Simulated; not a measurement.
According to plane-wave PAW PBEsol, HgSe in the zinc blende structure (F-43m) relaxes to a = 6.133 Å. Se has 4 nearest neighbours from 2.66 Å (tetrahedral); Hg has 4 nearest neighbours from 2.66 Å (tetrahedral). Against the elements it lies at -0.21 eV/atom, with no fitted shifts.

Electronic character: no gap, with almost no states at the Fermi level (zero-gap or semimetallic). Gap from PBEsol with spin–orbit coupling: none (metallic).

An equation-of-state fit gives a bulk modulus of 51.5 GPa. The relaxed-ion elastic constants in GPa are C11 = 61.6, C12 = 46.6, C44 = 22.3. The elastic constants imply a Debye temperature near 147 K. Bader charges are Se -0.33, Hg +0.33 e.

Measured, for comparison: a (Å) 6.085 [room temperature; 293 K; as given in arXiv:0908.2634] against 6.133; B₀ (GPa) 50.0 [temperature not stated; as given in Cormac Toher, Corey Oses, Jose J. Plata et al., Physical Review Materials (2017), arXiv:1611.05714] against 51.5; K_Hill (GPa) 50.0 [temperature not stated; as given in Cormac Toher, Corey Oses, Jose J. Plata et al., Physical Review Materials (2017), arXiv:1611.05714] against 51.6. The calculation is for a static lattice.

The PBEsol relaxation kept the symmetry of its start. As this level gives no gap, shear constants depend on the k-mesh and smearing (Fermi–Dirac, 0.1 eV here). The references are the lowest solids computed at this level, not always the standard phases. Spin–orbit coupling is left out wherever it is not named.

Potentials: the later of the program's two PAW sets.
